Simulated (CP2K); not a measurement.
# AM1 run of C3H3N (acrylonitrile)

Aim: the vertical ionisation energy of C3H3N (acrylonitrile) at AM1, from 2 runs. 

The calculation is run with CP2K 2026.2.

5 further runs of the same task are left out: 5 that didn't finish.

**What was measured.**

NIST CCCBDB quotes, for the gas: dipole moment 3.87 D.

The runs below are set against these values where they give the same quantity.

### Step 1. The molecule

C3H3N has 7 atoms, charge 0, and is taken as a singlet. SMILES: `C=CC#N`. Geometry: relaxed at PBE0-D4/def2-TZVP.

Bond lengths: C1–C2 1.330 Å, C2–C3 1.423 Å, C3–N4 1.152 Å, C1–H5 1.083 Å, C1–H6 1.082 Å, C2–H7 1.085 Å. Angles: C1–C2–C3 122.7°, C2–C3–N4 178.9°, C1–C2–H7 121.4°, C3–C2–H7 115.9°, C2–C1–H5 121.5°, C2–C1–H6 120.6°, H5–C1–H6 117.9°.

### Step 2. The energy at AM1

molecule.pdb

```
HETATM    1 C    MOL A   1      -0.541   0.830  -0.351  1.00  0.00           C
HETATM    2 C    MOL A   1       0.372   0.105   0.289  1.00  0.00           C
HETATM    3 C    MOL A   1       0.413  -1.316   0.219  1.00  0.00           C
HETATM    4 N    MOL A   1       0.465  -2.466   0.175  1.00  0.00           N
HETATM    5 H    MOL A   1      -1.305   0.367  -0.963  1.00  0.00           H
HETATM    6 H    MOL A   1      -0.540   1.909  -0.273  1.00  0.00           H
HETATM    7 H    MOL A   1       1.136   0.571   0.903  1.00  0.00           H
END
```

molecule.inp

```
&GLOBAL
    PROJECT molecule
    RUN_TYPE ENERGY
    PRINT_LEVEL MEDIUM
&END GLOBAL
&FORCE_EVAL
    METHOD QS
    &DFT
        CHARGE 0
        MULTIPLICITY 1
        &QS
            METHOD AM1
            EPS_DEFAULT 1.0E-10
            &SE
                &COULOMB
                    CUTOFF [angstrom] 50
                    RC_RANGE [angstrom] 0
                &END COULOMB
                &EXCHANGE
                    CUTOFF [angstrom] 50
                    RC_RANGE [angstrom] 0
                &END EXCHANGE
            &END SE
        &END QS
        &POISSON
            PERIODIC NONE
            POISSON_SOLVER ANALYTIC
        &END POISSON
        ! self-consistent field
        &SCF
            SCF_GUESS ATOMIC
            EPS_SCF 1.0E-07
            MAX_SCF 80
            ADDED_MOS 4
            &DIAGONALIZATION
                ALGORITHM STANDARD
            &END DIAGONALIZATION
            &MIXING
                METHOD DIRECT_P_MIXING
                ALPHA 0.4
            &END MIXING
        &END SCF
        &PRINT
            &MOMENTS
                PERIODIC F
                REFERENCE COM
                MAX_MOMENT 1
            &END MOMENTS
            &MO ON
                ENERGIES T
                OCCUPATION_NUMBERS T
                NDIGITS 6
                &EACH
                    QS_SCF 0
                &END EACH
                ADD_LAST NUMERIC
            &END MO
            &HIRSHFELD OFF
            &END HIRSHFELD
        &END PRINT
    &END DFT
    ! structure
    &SUBSYS
        &CELL
            ABC [angstrom] 12.4 14.4 11.9
            PERIODIC NONE
        &END CELL
        &TOPOLOGY
            COORD_FILE_NAME molecule.pdb
            COORD_FILE_FORMAT PDB
            CONN_FILE_FORMAT OFF
            &CENTER_COORDINATES
            &END CENTER_COORDINATES
        &END TOPOLOGY
    &END SUBSYS
&END FORCE_EVAL
```

The run is started by

```
$ OMP_NUM_THREADS=1 cp2k.psmp -i molecule.inp > molecule.out 2>&1
```

The log of the run:

```text
CP2K| version string:                                       CP2K version 2026.2
[...]
 GLOBAL| Method name                                                        CP2K
[...]
 GLOBAL| Run type                                                         ENERGY
[...]
                             - Atoms:                                          7
[...]
                             - Spherical basis functions:                     19
[...]
 Number of electrons:                                                         20
[...]
     1 P_Mix/Diag. 0.40E+00    0.0     0.89216284       -17.0374471423 -1.70E+01
[...]
    17 DIIS/Diag.  0.61E-07    0.0     0.00000004       -23.1877796938 -9.24E-14
  *** SCF run converged in    17 steps ***
  Core-core repulsion energy [eV]:                           1057.25306080576888
  Core Hamiltonian energy [eV]:                              -983.22083651093283
  Two-electron integral energy [eV]:                        -1410.00759664722045
  Electronic energy [eV]:                                   -1688.22463483454294
  Total energy [eV]:                                         -630.97157402877417
  Atomic reference energy [eV]:                               632.95409209004617
  Heat of formation [kcal/mol]:                                45.71795620179104
[...]
 SE_DIPOLE| Moment [Debye]          0.38559509      -2.93659526       0.08001486
 SE_DIPOLE| Derivative [a.u.]       0.00000000       0.00000000       0.00000000
 ENERGY| Total FORCE_EVAL ( QS ) energy [hartree]            -23.187779693782396
[...]
```

Run time: 0.2 s. Hardware: 1 thread of Arm Neoverse V2, shared host.

### Step 3. The doublet cation at the same level

molecule.pdb is that of step 2.

qs.inp

```
&FORCE_EVAL
  METHOD QUICKSTEP
  &DFT
    CHARGE 1
    MULTIPLICITY 2
    UNRESTRICTED_KOHN_SHAM T
    &QS
      METHOD AM1
      EPS_DEFAULT 1.0E-10
      &SE
        &COULOMB
          CUTOFF [angstrom] 50
          RC_RANGE [angstrom] 0
        &END
        &EXCHANGE
          CUTOFF [angstrom] 50
          RC_RANGE [angstrom] 0
        &END
      &END
    &END
    &POISSON
      PERIODIC NONE
      POISSON_SOLVER ANALYTIC
    &END
    &SCF
      SCF_GUESS ATOMIC
      EPS_SCF 1.0E-07
      MAX_SCF 80
      ADDED_MOS 4
      &DIAGONALIZATION
        ALGORITHM STANDARD
      &END
      &MIXING
        METHOD DIRECT_P_MIXING
        ALPHA 0.4
      &END
    &END
    &PRINT
      &MOMENTS
        PERIODIC F
        REFERENCE COM
        MAX_MOMENT 1
      &END
      &MO ON
        ENERGIES T
        OCCUPATION_NUMBERS T
        NDIGITS 6
        &EACH
          QS_SCF 0
        &END
        ADD_LAST NUMERIC
      &END
      &HIRSHFELD OFF
      &END
    &END
  &END
  &SUBSYS
    &CELL
      ABC [angstrom] 12.4 14.4 11.9
      PERIODIC NONE
    &END
    &TOPOLOGY
      COORD_FILE_NAME molecule.pdb
      COORD_FILE_FORMAT PDB
      CONN_FILE_FORMAT OFF
      &CENTER_COORDINATES
      &END
    &END
  &END
&END

&GLOBAL
  PROJECT_NAME qs
  RUN_TYPE ENERGY
  PRINT_LEVEL MEDIUM
&END
```

The run is started by

```
$ OMP_NUM_THREADS=1 cp2k.psmp -i qs.inp > qs.out 2>&1
```

The log of the run:

```text
CP2K| version string:                                       CP2K version 2026.2
[...]
 GLOBAL| Method name                                                        CP2K
[...]
 GLOBAL| Run type                                                         ENERGY
[...]
                             - Atoms:                                          7
[...]
                             - Spherical basis functions:                     19
[...]
 Number of electrons:                                                         10
[...]
     1 P_Mix/Diag. 0.40E+00    0.0     0.45963017       -16.5941529387 -1.66E+01
[...]
    27 DIIS/Diag.  0.21E-06    0.0     0.00000007       -22.7981781989 -4.33E-13
  *** SCF run converged in    27 steps ***
  Core-core repulsion energy [eV]:                           1057.25306080576888
  Core Hamiltonian energy [eV]:                              -943.08690349798235
  Two-electron integral energy [eV]:                        -1469.07227101580452
  Electronic energy [eV]:                                   -1677.62303900588449
  Total energy [eV]:                                         -620.36997820011572
  Atomic reference energy [eV]:                               632.95409209004617
  Heat of formation [kcal/mol]:                               290.19658327302551
[...]
 SE_DIPOLE| Moment [Debye]          1.10234138      -5.47782925       0.44275381
 SE_DIPOLE| Derivative [a.u.]       0.00000000       0.00000000       0.00000000
 ENERGY| Total FORCE_EVAL ( QS ) energy [hartree]            -22.798178198888042
[...]
```

It took 0.22 s on 1 thread of Arm Neoverse V2, shared host.

### Step 4. Summary of results

Level: AM1.

| quantity | value |
| --- | --- |
| singlet C3H3N: total energy | -23.18778 Eh |
| singlet C3H3N: dipole moment | 2.96 D |
| singlet C3H3N: HOMO energy | -10.93 eV |
| singlet C3H3N: LUMO energy | 0.07 eV |
| singlet C3H3N: HOMO–LUMO gap | 11.00 eV |
| singlet C3H3N: heat of formation | 45.7 kcal/mol |
| doublet cation: total energy | -22.79818 Eh |
| doublet cation: HOMO energy (highest over α and β) | -18.41 eV |
| doublet cation: LUMO energy (lowest over α and β) | -10.27 eV |
| doublet cation: heat of formation | 290.2 kcal/mol |
| vertical ionisation energy (to the doublet cation) | 10.602 eV |

**Reading.** The vertical ionisation energy comes to 10.60 eV (1023 kJ/mol). Experiment gives 3.87 D for the dipole moment (NIST CCCBDB), so the computed value is 0.91 D (23 %) too low.
